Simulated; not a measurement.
# BS (doublet): wave-function methods side by side at distance B1–S2 = 3.515 Å, 6-31G

Aim: climb from Hartree-Fock through coupled cluster and multireference methods for BS (doublet) at one geometry and basis, and see what each rung misses.

The runs use an electronic-structure code, Gaussian basis; 6-31G, core rule «outside noble gas», up to 6 orbitals frozen.

The runs, in order: UHF; CCSD(T) on natural orbitals of UHF; CCSD(T) on UHF; BCCD(T) on natural orbitals of UHF; CISD; CCSDT(Q) on natural orbitals of UHF; CCSDT(Q) on UHF; CISDTQ; CCSDTQ on natural orbitals of UHF; CCSDTQ on UHF; CASSCF and MRCISD+Q, 3 electrons in 3 orbitals; CASSCF and NEVPT2, 3 electrons in 3 orbitals; CASSCF and MRCISD+Q, 9 electrons in 8 orbitals; CASSCF and NEVPT2, 9 electrons in 8 orbitals; Full CI.

25 further runs of the same task are left out: 2 for a known fault of the program, 14 that didn't finish, 9 set aside as unsound or not needed.

**1. The system**

The geometry derives from a PBE0/def2-TZVP stationary point (not a proven minimum). One bond is set to the value named and the two fragments are kept rigid.

2 atoms, charge 0, spin multiplicity 2.

Atoms are counted from 1 here; the program's logs count them from 0.

No contacts short enough for the rule that draws bonds.

As a file:

| atom | x (Å) | y (Å) | z (Å) |
| --- | --- | --- | --- |
| B1 | 0.0000 | 0.0000 | 0.0000 |
| S2 | 0.0000 | 0.0000 | 3.5150 |

In the tables R marks a restricted open-shell determinant and U an unrestricted one; 'pair' is the active space of 3 electrons in 3 orbitals; 'valence' is the active space of 9 electrons in 8 orbitals; energies count from the table's Hartree-Fock row.

**2. UHF**

The input, in.yaml:

```yaml
crystal:
  periodic: [false, false, false]
  atoms:
    - {symbol: B, position_ang: [0.000000, 0.000000, 0.000000]}
    - {symbol: S, position_ang: [0.000000, 0.000000, 3.515000]}
basis:
  gaussian: {orbitals: 6-31G}
magnetization: {spin_polarized: true, initial_magnetization: 1}
hamiltonian: {xc: hf}
output: {orbitals: {seedname: orbitals}}
```

Launch:

```bash
> dft run in.yaml --threads 1 --pin off --events-out ev --progress --plain --max-ram 2393MiB
```

Standard output:

```text
Functional definition: HF
  name "HF"
  cite "Fock, Z. Phys. 61, 126 (1930) doi:10.1007/BF01340294"
  parent pbe
  exchange = exact_x
  correlation = 0
266 factors; integrals over basis functions are off by at most 2.5e-4 eV
mean field evaluation 1: about -11478.5144 eV, gradient 1.2e1 eV
mean field evaluation 2: about -11478.5206 eV, gradient 1.2e1 eV
mean field evaluation 4: about -11480.3139 eV, gradient 2.2e0 eV
mean field evaluation 8: about -11480.4886 eV, gradient 6.1e-1 eV
mean field evaluation 16: about -11482.9396 eV, gradient 1.9e-1 eV
mean field evaluation 32: about -11483.0013 eV, gradient 2.4e-1 eV
mean field evaluation 64: about -11483.0255 eV, gradient 7.2e-1 eV
mean field evaluation 96: about -11482.5633 eV, gradient 3.8e0 eV
mean field evaluation 128: about -11483.0041 eV, gradient 1.4e-1 eV
mean field evaluation 160: about -11482.8579 eV, gradient 2.3e-1 eV
mean field evaluation 192: about -11482.9385 eV, gradient 8.9e-2 eV
mean field evaluation 224: about -11482.2101 eV, gradient 3.3e-1 eV
mean field evaluation 256: about -11482.4219 eV, gradient 5.5e0 eV
mean field evaluation 288: about -11482.9128 eV, gradient 1.8e-1 eV
mean field evaluation 320: about -11482.1288 eV, gradient 1.7e-1 eV
mean field evaluation 352: about -11482.9354 eV, gradient 3.7e-2 eV
mean field evaluation 384: about -11480.9282 eV, gradient 2.4e0 eV
mean field evaluation 416: about -11482.3557 eV, gradient 4.3e-2 eV
mean field -11483.06492041 eV, -421.9948523242 hartree, gradient 9.9e-7 eV, S^2 1.687206; 12 other end points of the search recorded, 0 dependent functions left out
reference -11483.06492041 eV, -421.9948523242 hartree; 11, 10 occupied and 11, 12 virtual orbitals, 266 factors
Total energy: -11483.06492041 eV, -421.9948523242 hartree
```

Wall time 0.54 s (1 thread of Arm Neoverse V2, shared host).

From the report: ⟨S²⟩ of the determinant 1.687 (pure doublet: 0.75). The determinant is far from a pure spin state, so its energy mixes those of several spin states (harmless only where they are near-degenerate, as at dissociation).

**3. CCSD(T) on natural orbitals of UHF**

The input, in.yaml:

```yaml
crystal:
  periodic: [false, false, false]
  atoms:
    - {symbol: B, position_ang: [0.000000, 0.000000, 0.000000]}
    - {symbol: S, position_ang: [0.000000, 0.000000, 3.515000]}
basis:
  gaussian: {orbitals: 6-31G}
magnetization: {spin_polarized: false, initial_magnetization: 1}
correlation: {method: ccsd_t, electrons: outside_noble_gas}
output: {forces: true}
```

Same command.

Standard output, cut to the lines that bear on the results:

```text
Functional definition: HF
  name "HF"
  cite "Fock, Z. Phys. 61, 126 (1930) doi:10.1007/BF01340294"
  parent pbe
[...]
266 factors; integrals over basis functions are off by at most 2.5e-4 eV
[...]
mean field -11481.28150325 eV, -421.9293129525 hartree, gradient 1.0e-6 eV, S^2 0.750000; 27 other end points of the search recorded, 0 dependent functions left out
[...]
determinant -11481.28150325 eV, -421.9293129525 hartree, with singles and doubles -11484.85875822 eV, -422.0607746476 hartree
determinant -11481.10450806 eV, -421.9228084991 hartree, with singles and doubles -11483.60587716 eV, -422.0147321179 hartree
determinant -11480.80256265 eV, -421.9117122100 hartree, with singles and doubles -11483.08447384 eV, -421.9955708995 hartree
determinant -11480.75676607 eV, -421.9100292166 hartree, with singles and doubles -11483.17635086 eV, -421.9989473174 hartree
[...]
unrestricted determinant -11483.06492041 eV, -421.9948523242 hartree, S^2 1.6872
6 core orbitals not correlated: weight in the atoms' cores, before any rotation towards them, 1.000 or more for the frozen orbitals, at most 0.000 for the correlated occupied ones
reference -11480.42093525 eV, -421.8976876615 hartree; 5, 4 occupied and 11, 12 virtual orbitals, 266 factors
second order -3.08982927 eV of doubles, -0.79836491 eV of singles
cycle   1  -4.54387838 eV  change    1.4e-6 eV  update   3.5e-6
[...]
cycle  16  -4.54387124 eV  change    9.4e-8 eV  update   2.4e-8
perturbative correction -0.12198307 eV, -0.0044827952 hartree
WARN: these amplitudes may be one of several solutions (largest doubles amplitude 0.41, level shift 5.40 eV)
[...]
Total energy: -11485.08678956 eV, -422.0691546448 hartree
Atom 0 at     0.000000     0.000000     0.000000 Å, force     0.000000    -0.000000     0.725579 eV/Å
Atom 1 at     0.000000     0.000000     3.515000 Å, force    -0.000000     0.000000    -0.725579 eV/Å
Dipole moment:    -0.000000     0.000000    -0.437948 e Å
```

Wall time 3 s (1 thread of Arm Neoverse V2, shared host).

From the report: correlation -4.6659 eV; T1 0.092; largest double amplitude 0.41. The report flags that the cluster equations may have other roots.

**4. CCSD(T) on UHF**

in.yaml: that of step 3 with these lines changed.

```diff
@@ -7,3 +7,3 @@
   gaussian: {orbitals: 6-31G}
-magnetization: {spin_polarized: false, initial_magnetization: 1}
+magnetization: {spin_polarized: true, initial_magnetization: 1}
 correlation: {method: ccsd_t, electrons: outside_noble_gas}
```

The command is unchanged.

Standard output, cut to the lines that bear on the results:

```text
Functional definition: HF
  name "HF"
  cite "Fock, Z. Phys. 61, 126 (1930) doi:10.1007/BF01340294"
  parent pbe
[...]
266 factors; integrals over basis functions are off by at most 2.5e-4 eV
[...]
mean field -11483.06492041 eV, -421.9948523242 hartree, gradient 1.8e-6 eV, S^2 1.687206; 39 other end points of the search recorded, 0 dependent functions left out
determinant -11483.06492041 eV, -421.9948523242 hartree, with singles and doubles -11484.95739538 eV, -422.0643994966 hartree
determinant -11482.96925046 eV, -421.9913365184 hartree, with singles and doubles -11484.76505147 eV, -422.0573309882 hartree
determinant -11482.94003608 eV, -421.9902629096 hartree, with singles and doubles -11484.72877171 eV, -422.0559977316 hartree
determinant -11482.91380830 eV, -421.9892990567 hartree, with singles and doubles -11484.69511588 eV, -422.0547609027 hartree
[...]
determinant -11481.27205261 eV, -421.9289656477 hartree, with singles and doubles -11484.77562666 eV, -422.0577196192 hartree
6 core orbitals not correlated: weight in the atoms' cores, before any rotation towards them, 1.000 or more for the frozen orbitals, at most 0.000 for the correlated occupied ones
reference -11483.06492041 eV, -421.9948523242 hartree; 5, 4 occupied and 11, 12 virtual orbitals, 266 factors
second order -1.16228086 eV of doubles, -0.00000000 eV of singles
cycle   1  -1.95085582 eV  change   -7.4e-7 eV  update   7.3e-6
[...]
cycle  21  -1.95083329 eV  change   -5.5e-9 eV  update   5.1e-8
perturbative correction -0.05129589 eV, -0.0018850894 hartree
[...]
Total energy: -11485.06704959 eV, -422.0684292146 hartree
Atom 0 at     0.000000     0.000000     0.000000 Å, force     0.000000    -0.000000     0.817493 eV/Å
Atom 1 at     0.000000     0.000000     3.515000 Å, force    -0.000000     0.000000    -0.817493 eV/Å
Dipole moment:     0.000000     0.000000    -0.456294 e Å
```

It took 4.8 s on 1 thread of Arm Neoverse V2, shared host.

From the report: ⟨S²⟩ of the determinant 1.687 (pure doublet: 0.75); correlation -2.0021 eV; T1 0.051; largest double amplitude 0.20. The determinant is far from a pure spin state, so its energy mixes those of several spin states (harmless only where they are near-degenerate, as at dissociation).

**5. BCCD(T) on natural orbitals of UHF**

The input, in.yaml:

```yaml
crystal:
  periodic: [false, false, false]
  atoms:
    - {symbol: B, position_ang: [0.000000, 0.000000, 0.000000]}
    - {symbol: S, position_ang: [0.000000, 0.000000, 3.515000]}
basis:
  gaussian: {orbitals: 6-31G}
magnetization: {spin_polarized: false, initial_magnetization: 1}
correlation: {method: bccd_t, electrons: outside_noble_gas}
```

Launched as before.

Standard output, cut to the lines that bear on the results:

```text
Functional definition: HF
  name "HF"
  cite "Fock, Z. Phys. 61, 126 (1930) doi:10.1007/BF01340294"
  parent pbe
[...]
266 factors; integrals over basis functions are off by at most 2.5e-4 eV
[...]
mean field -11481.28150325 eV, -421.9293129525 hartree, gradient 1.0e-6 eV, S^2 0.750000; 27 other end points of the search recorded, 0 dependent functions left out
[...]
determinant -11481.28150325 eV, -421.9293129525 hartree, with singles and doubles -11484.85875822 eV, -422.0607746476 hartree
determinant -11481.10450806 eV, -421.9228084991 hartree, with singles and doubles -11483.60587716 eV, -422.0147321179 hartree
determinant -11480.80256265 eV, -421.9117122100 hartree, with singles and doubles -11483.08447384 eV, -421.9955708995 hartree
determinant -11480.75676607 eV, -421.9100292166 hartree, with singles and doubles -11483.17635086 eV, -421.9989473174 hartree
[...]
determinant -11480.42093525 eV, -421.8976876615 hartree, with singles and doubles -11484.85988211 eV, -422.0608159498 hartree
determinant -11480.42093525 eV, -421.8976876615 hartree, with singles and doubles -11484.96481501 eV, -422.0646721628 hartree
the reference fills the natural orbitals of an unrestricted determinant, so it is not stationary
unrestricted determinant -11483.06492041 eV, -421.9948523242 hartree, S^2 1.6872
6 core orbitals not correlated: weight in the atoms' cores, before any rotation towards them, 1.000 or more for the frozen orbitals, at most 0.000 for the correlated occupied ones
reference -11480.42093525 eV, -421.8976876615 hartree; 5, 4 occupied and 11, 12 virtual orbitals, 266 factors
second order -3.08982927 eV of doubles, -0.79836491 eV of singles
cycle   1  -4.57513812 eV  change   -3.1e-2 eV  update   4.3e-2
[...]
cycle  26  -4.58412714 eV  change    2.7e-7 eV  update   2.3e-6
perturbative correction -0.05534536 eV, -0.0020339043 hartree
WARN: these amplitudes may be one of several solutions (largest doubles amplitude 0.24, level shift 5.40 eV)
Total energy: -11485.06040775 eV, -422.0681851312 hartree
```

Run time: 3.2 s. Hardware: 1 thread of Arm Neoverse V2, shared host.

From the report: correlation -4.6395 eV; largest double amplitude 0.24. The report flags that the cluster equations may have other roots.

**6. CISD**

in.yaml: that of step 5 with these lines changed.

```diff
@@ -8,2 +8,2 @@
 magnetization: {spin_polarized: false, initial_magnetization: 1}
-correlation: {method: bccd_t, electrons: outside_noble_gas}
+correlation: {active_space: {ras: {orbitals: [4, 1, 11], electrons: 9, max_holes: 2, max_particles: 2}, fixed_orbitals: true}}
```

Same command.

Standard output, cut to the lines that bear on the results:

```text
Functional definition: HF
  name "HF"
  cite "Fock, Z. Phys. 61, 126 (1930) doi:10.1007/BF01340294"
  parent pbe
[...]
266 factors; integrals over basis functions are off by at most 2.5e-4 eV
[...]
mean field -11481.28150325 eV, -421.9293129525 hartree, gradient 1.0e-6 eV, S^2 0.750000; 27 other end points of the search recorded, 0 dependent functions left out
reference -11481.28150325 eV, -421.9293129525 hartree; 11, 10 occupied and 11, 12 virtual orbitals, 266 factors
state -11484.51328076 eV, -422.0480785853 hartree
Total energy: -11484.51328076 eV, -422.0480785853 hartree
```

Run time: 1 s. Hardware: 1 thread of Arm Neoverse V2, shared host.

From the report: 1,524 determinants.

**7. CCSDT(Q) on natural orbitals of UHF**

in.yaml: that of step 6 with these lines changed.

```diff
@@ -8,2 +8,2 @@
 magnetization: {spin_polarized: false, initial_magnetization: 1}
-correlation: {active_space: {ras: {orbitals: [4, 1, 11], electrons: 9, max_holes: 2, max_particles: 2}, fixed_orbitals: true}}
+correlation: {method: ccsdt_q, electrons: outside_noble_gas}
```

Same command.

Standard output, cut to the lines that bear on the results:

```text
Functional definition: HF
  name "HF"
  cite "Fock, Z. Phys. 61, 126 (1930) doi:10.1007/BF01340294"
  parent pbe
[...]
435 factors; integrals over basis functions are off by at most 5.5e-8 eV
[...]
mean field -11481.28151524 eV, -421.9293133929 hartree, gradient 1.0e-6 eV, S^2 0.750000; 27 other end points of the search recorded, 0 dependent functions left out
[...]
determinant -11481.28151524 eV, -421.9293133929 hartree, with singles and doubles -11484.85874374 eV, -422.0607741155 hartree
determinant -11481.10456747 eV, -421.9228106824 hartree, with singles and doubles -11483.60590864 eV, -422.0147332747 hartree
determinant -11480.80261703 eV, -421.9117142082 hartree, with singles and doubles -11483.08451579 eV, -421.9955724411 hartree
determinant -11480.75682969 eV, -421.9100315545 hartree, with singles and doubles -11483.17640376 eV, -421.9989492617 hartree
[...]
determinant -11480.42094598 eV, -421.8976880559 hartree, with singles and doubles -11484.85990366 eV, -422.0608167418 hartree
determinant -11480.42094598 eV, -421.8976880559 hartree, with singles and doubles -11484.96482022 eV, -422.0646723543 hartree
the reference fills the natural orbitals of an unrestricted determinant, so it is not stationary
unrestricted determinant -11483.06496780 eV, -421.9948540656 hartree, S^2 1.6872
6 core orbitals not correlated: weight in the atoms' cores, before any rotation towards them, 1.000 or more for the frozen orbitals, at most 0.000 for the correlated occupied ones
reference -11480.42094598 eV, -421.8976880559 hartree; 5, 4 occupied and 11, 12 virtual orbitals, 435 factors
second order -3.08987430 eV of doubles, -0.79836721 eV of singles
cycle   1  -4.54386959 eV  change    4.6e-6 eV  update   3.6e-2
[...]
cycle  49  -4.70151421 eV  change    7.8e-8 eV  update   5.9e-7
perturbative correction -0.02167827 eV, -0.0007966619 hartree
WARN: these amplitudes may be one of several solutions (largest doubles amplitude 0.45, level shift 5.40 eV)
Total energy: -11485.14413846 eV, -422.0712621781 hartree
```

It took 7 s on 1 thread of Arm Neoverse V2, shared host.

From the report: correlation -4.7232 eV; T1 0.078; largest double amplitude 0.45. The report flags that the cluster equations may have other roots.

**8. CCSDT(Q) on UHF**

in.yaml: that of step 7 with these lines changed.

```diff
@@ -7,3 +7,3 @@
   gaussian: {orbitals: 6-31G}
-magnetization: {spin_polarized: false, initial_magnetization: 1}
+magnetization: {spin_polarized: true, initial_magnetization: 1}
 correlation: {method: ccsdt_q, electrons: outside_noble_gas}
```

Launched as before.

Standard output, cut to the lines that bear on the results:

```text
Functional definition: HF
  name "HF"
  cite "Fock, Z. Phys. 61, 126 (1930) doi:10.1007/BF01340294"
  parent pbe
[...]
435 factors; integrals over basis functions are off by at most 5.5e-8 eV
[...]
mean field -11483.06496780 eV, -421.9948540656 hartree, gradient 2.6e-6 eV, S^2 1.687208; 39 other end points of the search recorded, 0 dependent functions left out
determinant -11483.06496780 eV, -421.9948540656 hartree, with singles and doubles -11484.95741158 eV, -422.0644000917 hartree
determinant -11482.96929631 eV, -421.9913382033 hartree, with singles and doubles -11484.76508475 eV, -422.0573322110 hartree
determinant -11482.94007252 eV, -421.9902642487 hartree, with singles and doubles -11484.72879115 eV, -422.0559984461 hartree
determinant -11482.91385490 eV, -421.9893007691 hartree, with singles and doubles -11484.69514616 eV, -422.0547620155 hartree
[...]
determinant -11482.12953300 eV, -421.9604774709 hartree, with singles and doubles -11484.65099110 eV, -422.0531393470 hartree
determinant -11482.03374091 eV, -421.9569571763 hartree, with singles and doubles -11484.40724747 eV, -422.0441819337 hartree
determinant -11481.27206568 eV, -421.9289661281 hartree, with singles and doubles -11484.77560517 eV, -422.0577188295 hartree
6 core orbitals not correlated: weight in the atoms' cores, before any rotation towards them, 1.000 or more for the frozen orbitals, at most 0.000 for the correlated occupied ones
reference -11483.06496780 eV, -421.9948540656 hartree; 5, 4 occupied and 11, 12 virtual orbitals, 435 factors
second order -1.16229666 eV of doubles, -0.00000000 eV of singles
cycle   1  -1.54740656 eV  change   -3.9e-1 eV  update   7.1e-2
[...]
cycle  72  -2.06971758 eV  change   -1.1e-7 eV  update   8.4e-7
perturbative correction -0.01229916 eV, -0.0004519860 hartree
Total energy: -11485.14698454 eV, -422.0713667696 hartree
```

Run time: 8.5 s. Hardware: 1 thread of Arm Neoverse V2, shared host.

From the report: ⟨S²⟩ of the determinant 1.687 (pure doublet: 0.75); correlation -2.0820 eV; T1 0.083; largest double amplitude 0.35. The determinant is far from a pure spin state, so its energy mixes those of several spin states (harmless only where they are near-degenerate, as at dissociation).

**9. CISDTQ**

The input, in.yaml:

```yaml
crystal:
  periodic: [false, false, false]
  atoms:
    - {symbol: B, position_ang: [0.000000, 0.000000, 0.000000]}
    - {symbol: S, position_ang: [0.000000, 0.000000, 3.515000]}
basis:
  gaussian: {orbitals: 6-31G}
magnetization: {spin_polarized: false, initial_magnetization: 1}
correlation: {active_space: {ras: {orbitals: [4, 1, 11], electrons: 9, max_holes: 4, max_particles: 4}, fixed_orbitals: true}}
```

Same command.

Standard output, cut to the lines that bear on the results:

```text
Functional definition: HF
  name "HF"
  cite "Fock, Z. Phys. 61, 126 (1930) doi:10.1007/BF01340294"
  parent pbe
[...]
266 factors; integrals over basis functions are off by at most 2.5e-4 eV
[...]
mean field -11481.28150325 eV, -421.9293129525 hartree, gradient 1.0e-6 eV, S^2 0.750000; 27 other end points of the search recorded, 0 dependent functions left out
reference -11481.28150325 eV, -421.9293129525 hartree; 11, 10 occupied and 11, 12 virtual orbitals, 266 factors
state -11485.11361433 eV, -422.0701404370 hartree
Total energy: -11485.11361433 eV, -422.0701404370 hartree
```

Wall time 7.5 s (1 thread of Arm Neoverse V2, shared host).

From the report: 130,736 determinants.

**10. CCSDTQ on natural orbitals of UHF**

in.yaml: that of step 9 with these lines changed.

```diff
@@ -8,2 +8,2 @@
 magnetization: {spin_polarized: false, initial_magnetization: 1}
-correlation: {active_space: {ras: {orbitals: [4, 1, 11], electrons: 9, max_holes: 4, max_particles: 4}, fixed_orbitals: true}}
+correlation: {method: ccsdtq, electrons: outside_noble_gas}
```

Launched as before.

Standard output, cut to the lines that bear on the results:

```text
Functional definition: HF
  name "HF"
  cite "Fock, Z. Phys. 61, 126 (1930) doi:10.1007/BF01340294"
  parent pbe
[...]
435 factors; integrals over basis functions are off by at most 5.5e-8 eV
[...]
mean field -11481.28151524 eV, -421.9293133929 hartree, gradient 1.0e-6 eV, S^2 0.750000; 27 other end points of the search recorded, 0 dependent functions left out
[...]
determinant -11481.28151524 eV, -421.9293133929 hartree, with singles and doubles -11484.85874374 eV, -422.0607741155 hartree
determinant -11481.10456747 eV, -421.9228106824 hartree, with singles and doubles -11483.60590864 eV, -422.0147332747 hartree
determinant -11480.80261703 eV, -421.9117142082 hartree, with singles and doubles -11483.08451579 eV, -421.9955724411 hartree
determinant -11480.75682969 eV, -421.9100315545 hartree, with singles and doubles -11483.17640376 eV, -421.9989492617 hartree
[...]
determinant -11480.42094598 eV, -421.8976880559 hartree, with singles and doubles -11484.85990366 eV, -422.0608167418 hartree
determinant -11480.42094598 eV, -421.8976880559 hartree, with singles and doubles -11484.96482022 eV, -422.0646723543 hartree
the reference fills the natural orbitals of an unrestricted determinant, so it is not stationary
unrestricted determinant -11483.06496780 eV, -421.9948540656 hartree, S^2 1.6872
6 core orbitals not correlated: weight in the atoms' cores, before any rotation towards them, 1.000 or more for the frozen orbitals, at most 0.000 for the correlated occupied ones
reference -11480.42094598 eV, -421.8976880559 hartree; 5, 4 occupied and 11, 12 virtual orbitals, 435 factors
second order -3.08987430 eV of doubles, -0.79836721 eV of singles
cycle   1  -4.54386959 eV  change    4.6e-6 eV  update   3.7e-2
[...]
cycle  72  -4.72203877 eV  change   -2.3e-7 eV  update   4.8e-7
WARN: these amplitudes may be one of several solutions (largest doubles amplitude 0.44, level shift 5.40 eV)
Total energy: -11485.14298474 eV, -422.0712197798 hartree
```

It took 86 s on 1 thread of Arm Neoverse V2, shared host.

From the report: correlation -4.7220 eV; T1 0.087; largest double amplitude 0.44. The report flags that the cluster equations may have other roots.

(Part 1 of 2 ends here.)
